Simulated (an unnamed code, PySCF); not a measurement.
System: C4H5N, charge 0, singlet. C4H5N (1H-pyrrole, SMILES c1[nH]ccc1).
B3LYP-D3(BJ)/def2-TZVP minimum from the unnamed code:
```
N
H 1 1.0036
C 1 1.3709 2 125.06
C 1 1.3709 2 125.06 3 180.00
C 4 1.3739 1 107.64 2 -180.00
C 3 1.3739 1 107.64 2 180.00
H 3 1.0761 1 121.31 2 0.00
H 4 1.0761 1 121.31 2 0.00
H 6 1.0770 3 125.75 7 0.00
H 5 1.0770 4 125.75 8 0.00
```

Total energies in hartree (unnamed code). Radicals and triplets start from unrestricted determinants; spin-orbit coupling is neglected. Correlated methods leave the cores frozen. No relativity. For partners of very few electrons the exact lower level stands in for a higher one.

```csv
species,HF/cc-pVTZ,CCSD(T)/cc-pVTZ,HF/cc-pVQZ,CCSD(T)/cc-pVQZ,CCSD(T)/cc-pVDZ,CCSDT(Q)/cc-pVDZ
1: C4H5N (SMILES c1cc[nH]c1),-208.88404,-209.79282,-208.89819,-209.85497,-209.58365,-209.58635
2: H (doublet),-0.49981,-0.49981,-0.49995,-0.49995,-0.49928,-0.49928
3: N (quartet),-54.40069,-54.51471,-54.40372,-54.52482,-54.47850,-54.47866
4: C (triplet),-37.69157,-37.78076,-37.69331,-37.78654,-37.76038,-37.76071
```

Problem. Work out the enthalpy of formation at 298 K (by atomisation, with rigid-rotor harmonic-oscillator terms from PySCF's Hessian at B3LYP-D3(BJ)/def2-TZVP and the atoms' measured values of the G2/97 table; no spin-orbit terms) in kcal/mol: take Hartree-Fock from cc-pVQZ, extrapolate the CCSD(T) correlation energy as X^-3 (X = 3, 4), and add CCSDT(Q) - CCSD(T) in cc-pVDZ. The further terms named in the bracket sum to +1.75017 hartree. 1 hartree = 627.51 kcal/mol.

Solution. 
Species 1: correlation (64·(-0.95678) - 27·(-0.90878))/37 = -0.99181; step -0.00270; E1 = -208.89819 + (-0.99181) + (-0.00270) = -209.89270
Species 2: correlation (64·(0.00000) - 27·(0.00000))/37 = 0.00000; step +0.00000; E2 = -0.49995 + (0.00000) + (+0.00000) = -0.49995
Species 3: correlation (64·(-0.12110) - 27·(-0.11402))/37 = -0.12627; step -0.00016; E3 = -54.40372 + (-0.12627) + (-0.00016) = -54.53015
Species 4: correlation (64·(-0.09323) - 27·(-0.08919))/37 = -0.09618; step -0.00033; E4 = -37.69331 + (-0.09618) + (-0.00033) = -37.78982
+1·E1 -5·E2 -1·E3 -4·E4 +1.75017 = 0.04665 hartree = 29.3 kcal/mol. Measured: 25.9 kcal/mol, 108.4 kJ/mol (G2/97 table in ASE (Curtiss et al.)); atomic spin-orbit terms, which the calculations lack, would raise the computed values. The composite differs from it by +3.4 kcal/mol; core, relativistic and spin-orbit terms are not in it. Of these, core correlation is the largest for a molecule with this many carbon and nitrogen atoms, and it would lower the computed value.
